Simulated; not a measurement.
According to the unnamed program at the r²SCAN level (PAW), Te in the trigonal Se type structure (P3_121) relaxes to a = 4.625 Å, c = 5.904 Å. Te has 2 nearest neighbours from 2.83 Å (bent).

The Kohn–Sham gap is 0.54 eV (indirect). The valence maximum lies on the L–H line, 77 % of the way from L and the conduction minimum at H (2 equivalent valleys).

Measured, for comparison: gap (eV) 0.33 [compiled measured gap; temperature not stated; as given in Manish Kothakonda, Aaron D. Kaplan, Eric B. Isaacs et al., ACS Materials Au (2022), arXiv:2208.02841] against 0.54 (no spin–orbit coupling); V (Å³/atom) 33.30 [static lattice; 0 K; as given in K. Lejaeghere, V. Van Speybroeck, G. Van Oost et al., Critical reviews in solid state and materials sciences (2013), arXiv:1204.2733] against 36.45. The calculation is for a static lattice.

Symmetry was held in the r²SCAN relaxation. A crystal of weakly bound chains computed without a dispersion correction: the cell and the soft elastic constants depend strongly on that. Spin–orbit coupling is left out wherever it is not named.

Potentials: the earlier of the program's two PAW sets. The files were generated under PBE; for other functionals the program regenerates the frozen cores, and for LDA and PBEsol the local potential too.
